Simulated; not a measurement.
Species: BCl3, charge 0, singlet. BCl3 (trichloroborane, SMILES ClB(Cl)Cl).
B3LYP-D3(BJ)/def2-TZVP minimum from the program:
```xyz
4

B      0.0000     0.0000     0.0000
Cl     0.0051     1.7450    -0.0247
Cl     1.5085    -0.8773    -0.0189
Cl    -1.5136    -0.8677     0.0437
```
Charge 0, spin multiplicity 1.

Total energies in hartree. Radicals and triplets start from unrestricted determinants; spin-orbit coupling is neglected. Correlated methods leave the cores frozen. No relativity. Where a partner has so few electrons that a lower coupled-cluster level is exact, that level stands in.

```tsv
species	HF/cc-pV(T+d)Z	CCSD(T)/cc-pV(T+d)Z	HF/cc-pV(Q+d)Z	CCSD(T)/cc-pV(Q+d)Z	CCSD(T)/cc-pV(D+d)Z	CCSDT(Q)/cc-pV(D+d)Z
1: BCl3 (trichloroborane, SMILES B(Cl)(Cl)Cl)	-1403.37812	-1404.11597	-1403.38998	-1404.19232	-1403.87787	-1403.87995
2: B (doublet)	-24.53207	-24.59810	-24.53297	-24.60084	-24.58941	-24.58977
3: Cl (doublet)	-459.48556	-459.67356	-459.48916	-459.69449	-459.60403	-459.60445
```

Problem. Work out the enthalpy of formation at 298 K (by atomisation, with harmonic B3LYP-D3(BJ) thermal terms and the atoms' measured values of the G2/97 table; no spin-orbit terms) in kJ/mol: take Hartree-Fock from cc-pV(Q+d)Z, extrapolate the CCSD(T) correlation energy as X^-3 (X = 3, 4), and add CCSDT(Q) - CCSD(T) in cc-pV(D+d)Z. The further terms named in the bracket sum to +0.36091 hartree. 1 hartree = 2625.5 kJ/mol.

Solution. 
Species 1: correlation (64·(-0.80234) - 27·(-0.73785))/37 = -0.84940; step -0.00208; E1 = -1403.38998 + (-0.84940) + (-0.00208) = -1404.24146
Species 2: correlation (64·(-0.06787) - 27·(-0.06603))/37 = -0.06921; step -0.00036; E2 = -24.53297 + (-0.06921) + (-0.00036) = -24.60254
Species 3: correlation (64·(-0.20533) - 27·(-0.18800))/37 = -0.21798; step -0.00042; E3 = -459.48916 + (-0.21798) + (-0.00042) = -459.70756
+1·E1 -1·E2 -3·E3 +0.36091 = -0.15533 hartree = -407.8 kJ/mol. Measured: -96.3 kcal/mol, -402.9 kJ/mol (G2/97 table in ASE (Curtiss et al.)); atomic spin-orbit terms, which the calculations lack, would raise the computed values. The composite differs from it by -4.9 kJ/mol; core, relativistic and spin-orbit terms are not in it.
